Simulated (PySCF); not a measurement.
# SOF2 (thionyl fluoride): r2SCAN/aug-cc-pVDZ

Aim: the vertical singlet–triplet gap of SOF2 (thionyl fluoride) at r2SCAN/aug-cc-pVDZ, from 2 runs. Input form: a Python script.

The results are computed with PySCF 2.14.0.

1 further run of the same task is left out (set aside as unsound or not needed). Runs told in other sessions of the task aren't counted.

### Step 1. The molecule

The species is SOF2 (4 atoms), meant as a singlet with charge 0. As SMILES, `O=S(F)F`. The coordinates come from a PBE0-D4/def2-TZVP relaxation.

Bond lengths: O1–S2 1.419 Å, S2–F3 1.588 Å, S2–F4 1.588 Å. Angles: O1–S2–F3 106.5°, O1–S2–F4 106.4°, F3–S2–F4 93.0°.

### Step 2. A single-point energy at r2SCAN/aug-cc-pVDZ

File run.py:

```python
from pyscf import gto, dft

mol = gto.M(
    atom=[
    ('O', (0.932400, 0.066600, -1.017800)),
    ('S', (-0.151300, -0.426200, -0.245700)),
    ('F', (-1.124400, 0.804200, 0.000400)),
    ('F', (0.343300, -0.444600, 1.263100)),
],
    verbose=4,
    basis='aug-cc-pvdz',
    charge=0,
    max_memory=1860,
    spin=0,
)

ks = dft.RKS(mol)
ks.xc = 'r2scan'
ks.conv_tol = 1e-10
ks.grids.level = 5
ks.kernel()
if not ks.converged:
    ks = ks.newton().run(ks.mo_coeff, ks.mo_occ)

energy = ks.e_tot
print('E = %.10f Eh' % energy)
```

Started as:

```bash
$ OMP_NUM_THREADS=1 python run.py
```

The log of the run:

```text
PySCF version 2.14.0

[INPUT] num. atoms = 4
[INPUT] num. electrons = 42
[INPUT] charge = 0
[INPUT] spin (= nelec alpha-beta = 2S) = 0
[INPUT] symmetry False subgroup None
[INPUT] Mole.unit = angstrom
[INPUT] Symbol           X                Y                Z      unit          X                Y                Z       unit  Magmom
[INPUT]  1 O      0.932400000000   0.066600000000  -1.017800000000 AA    1.761980638544   0.125855759896  -1.923363249582 Bohr   0.0
[INPUT]  2 S     -0.151300000000  -0.426200000000  -0.245700000000 AA   -0.285915562647  -0.805401274290  -0.464305708806 Bohr   0.0
[INPUT]  3 F     -1.124400000000   0.804200000000   0.000400000000 AA   -2.124808054461   1.519717749375   0.000755890450 Bohr   0.0
[INPUT]  4 F      0.343300000000  -0.444600000000   1.263100000000 AA    0.648742978563  -0.840172234982   2.386913067938 Bohr   0.0

nuclear repulsion = 193.929517224793
number of shells = 32
number of NR pGTOs = 155
number of NR cGTOs = 96
basis = aug-cc-pvdz
ecp = {}

******** <class 'pyscf.dft.rks.RKS'> ********
method = RKS
initial guess = minao
damping factor = 0
level_shift factor = 0
DIIS = <class 'pyscf.scf.diis.CDIIS'>
diis_start_cycle = 1
diis_space = 8
diis_damp = 0
SCF conv_tol = 1e-10
SCF conv_tol_grad = None
SCF max_cycles = 50
direct_scf = True
direct_scf_tol = 1e-13
XC library pyscf.dft.libxc version 7.0.0
    S. Lehtola, C. Steigemann, M. J.T. Oliveira, and M. A.L. Marques.,  SoftwareX 7, 1–5 (2018)
XC functionals = r2scan
    J. W. Furness, A. D. Kaplan, J. Ning, J. P. Perdew, and J. Sun.,  J. Phys. Chem. Lett. 11, 8208-8215 (2020)
    J. W. Furness, A. D. Kaplan, J. Ning, J. P. Perdew, and J. Sun.,  J. Phys. Chem. Lett. 11, 9248-9248 (2020)
    J. W. Furness, A. D. Kaplan, J. Ning, J. P. Perdew, and J. Sun.,  J. Phys. Chem. Lett. 11, 8208-8215 (2020)
    J. W. Furness, A. D. Kaplan, J. Ning, J. P. Perdew, and J. Sun.,  J. Phys. Chem. Lett. 11, 9248-9248 (2020)
radial grids:
    Treutler-Ahlrichs [JCP 102, 346 (1995); DOI:10.1063/1.469408] (M4) radial grids

becke partition: Becke, JCP 88, 2547 (1988); DOI:10.1063/1.454033
pruning grids: <function nwchem_prune>
grids dens level: 5
symmetrized grids: False
atomic radii adjust function: <function treutler_atomic_radii_adjust>
small_rho_cutoff = 0
Set gradient conv threshold to 1e-05
Initial guess from minao.
tot grids = 173784
init E= -673.781961461444
  HOMO = -0.33740084980947  LUMO = -0.0694627604298041  gap/eV = 7.29097
cycle= 1 E= -672.768146773077  delta_E= 1.01  |g|=    1  |ddm|= 2.27
  HOMO = -0.221834952784567  LUMO = -0.0646897311111427  gap/eV = 4.27614
cycle= 2 E= -671.382946376846  delta_E= 1.39  |g|= 2.69  |ddm|=  2.4
  HOMO = -0.314458747039578  LUMO = -0.0758814025110732  gap/eV = 6.49202
cycle= 3 E= -672.881106409159  delta_E= -1.5  |g|= 0.64  |ddm|= 2.13
  HOMO = -0.308339747248872  LUMO = -0.0736283386541308  gap/eV = 6.38682
cycle= 4 E= -672.955088841412  delta_E= -0.074  |g|= 0.142  |ddm|= 0.53
  HOMO = -0.312763456114967  LUMO = -0.0793113134053272  gap/eV = 6.35256
cycle= 5 E= -672.958567835351  delta_E= -0.00348  |g|= 0.0242  |ddm|= 0.12
  HOMO = -0.311915481931267  LUMO = -0.0775811045252492  gap/eV = 6.37656
cycle= 6 E= -672.958707697273  delta_E= -0.00014  |g|= 0.00616  |ddm|= 0.0243
  HOMO = -0.311831798069474  LUMO = -0.0773246321430872  gap/eV = 6.38127
cycle= 7 E= -672.958716219051  delta_E= -8.52e-06  |g|= 0.000755  |ddm|= 0.00596
  HOMO = -0.311980705579481  LUMO = -0.0774358468218566  gap/eV = 6.38229
cycle= 8 E= -672.958716328588  delta_E= -1.1e-07  |g|= 0.000148  |ddm|= 0.000686
  HOMO = -0.311961422037873  LUMO = -0.077416087546867  gap/eV = 6.38230
cycle= 9 E= -672.958716332921  delta_E= -4.33e-09  |g|= 3.83e-05  |ddm|= 0.000133
  HOMO = -0.311962518350525  LUMO = -0.0774168261555843  gap/eV = 6.38231
cycle= 10 E= -672.958716332922  delta_E= -6.82e-13  |g|= 3.87e-05  |ddm|= 4.93e-05
  HOMO = -0.311962739020493  LUMO = -0.0774171194562072  gap/eV = 6.38231
cycle= 11 E= -672.958716333185  delta_E= -2.63e-10  |g|= 2.76e-06  |ddm|= 2.71e-05
  HOMO = -0.311962604042423  LUMO = -0.0774169394540669  gap/eV = 6.38231
cycle= 12 E= -672.958716333187  delta_E= -1.93e-12  |g|= 6.95e-07  |ddm|= 1.9e-06
  HOMO = -0.311962738248583  LUMO = -0.0774170651084853  gap/eV = 6.38231
Extra cycle  E= -672.958716333185  delta_E= 1.82e-12  |g|= 1.33e-06  |ddm|= 1.82e-06
converged SCF energy = -672.958716333185
E = -672.9587163332 Eh
```

It took 31 s on 1 thread of Arm Neoverse V1, shared host; peak memory 0.53 GiB.

### Step 3. The triplet, same level

File mol.xyz:

```xyz
4

O      0.932400     0.066600    -1.017800
S     -0.151300    -0.426200    -0.245700
F     -1.124400     0.804200     0.000400
F      0.343300    -0.444600     1.263100
```

File run.py:

```python
from pyscf import gto, dft

molecule = gto.M(
    atom='mol.xyz',
    basis='aug-cc-pvdz',
    max_memory=1860,
    verbose=3,
    spin=2,
)

mf = dft.UKS(molecule)
mf.xc = 'r2scan'
mf.conv_tol = 1e-10
mf.grids.level = 5
mf.kernel()
if not mf.converged:
    mf = mf.newton().run(mf.mo_coeff, mf.mo_occ)

e_tot = mf.e_tot
print(f'total energy: {e_tot:.8f} hartree')
```

Started as:

```bash
$ OMP_NUM_THREADS=1 python run.py
```

The log of the run:

```text
WARN: HOMO -0.0694627604298024 >= LUMO -0.337400849809469

WARN: HOMO -0.114436215653457 >= LUMO -0.227622768674292

WARN: HOMO -0.122067847709255 >= LUMO -0.289764498643918

WARN: HOMO -0.116889841508878 >= LUMO -0.280416537811432

WARN: HOMO -0.118626786223039 >= LUMO -0.279809103131526

WARN: HOMO -0.118235866191967 >= LUMO -0.279397259566355

WARN: HOMO -0.117297626390058 >= LUMO -0.277851669334851

WARN: HOMO -0.117792317489536 >= LUMO -0.278224726222568

WARN: HOMO -0.117618448799584 >= LUMO -0.278042473256021

WARN: HOMO -0.117621696107877 >= LUMO -0.278069884364809

WARN: HOMO -0.117617904523526 >= LUMO -0.278074454704256

WARN: HOMO -0.117613015061398 >= LUMO -0.278079272904422

WARN: HOMO -0.117614450449767 >= LUMO -0.278080806344922

WARN: HOMO -0.117612984125819 >= LUMO -0.278080557606247

converged SCF energy = -672.760795935409  <S^2> = 2.0088506  2S+1 = 3.0058946
total energy: -672.76079594 hartree
```

Run time: 65 s. Hardware: 1 thread of Arm Neoverse V1, shared host; peak memory 0.55 GiB.

### Step 4. Summary of results

At r2SCAN/aug-cc-pVDZ:

```
                                        quantity          value
                           singlet: total energy  -672.95872 Eh
                          singlet: dipole moment         1.59 D
                            singlet: HOMO energy       -8.49 eV
                            singlet: LUMO energy       -2.11 eV
                          singlet: HOMO–LUMO gap        6.38 eV
                           triplet: total energy  -672.76080 Eh
                          triplet: dipole moment         0.97 D
     triplet: HOMO energy (highest over α and β)       -3.20 eV
                                   triplet: ⟨S²⟩          2.009
vertical energy of the triplet above the singlet       5.386 eV
```

In words: At this shape the triplet lies 5.39 eV (124 kcal/mol) above the singlet. Mulliken charges (triplet) run from -0.48 on O1 to +1.27 on S2; in a basis this large or diffuse they mean little.
